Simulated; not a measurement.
Rock-salt SrTe was calculated with PBE (PAW).

Run with plane-wave cutoff 520 eV, 10×10×10 k mesh, Fermi–Dirac smearing 0.01 eV, scalar-relativistic PAW data made under PBE.

Cell (relaxed at this level):

```yaml
crystal:
  lattice:
    - [0.00000, 3.35922, 3.35922]
    - [3.35922, 0.00000, 3.35922]
    - [3.35922, 3.35922, 0.00000]
  atoms:
    - { symbol: Sr, position: [0.00000, 0.00000, 0.00000] }
    - { symbol: Te, position: [0.50000, 0.50000, 0.50000] }
```

Task: What does this level give for the bulk modulus B0, pressure derivative B′ of the bulk modulus, band gap and direct gap at Γ?

Result: 
- bulk modulus B0 = 32.4 GPa
- pressure derivative B′ of the bulk modulus = 4.2
- band gap = 1.78 eV
- direct gap at Γ = 2.75 eV

Measured, for comparison: bulk modulus 39.5 GPa (temperature not stated, no zero-point or thermal correction; as tabulated in Roshan et al. (2021), arXiv:2110.13857). Computed (rounded) less measured: bulk modulus -18 %.

Spin–orbit coupling is not included; with these elements it can move the gap by several tenths of an eV or more.

Computed values are for the static lattice.

The result took roughly 40 core-seconds.

The program is a first-principles code.
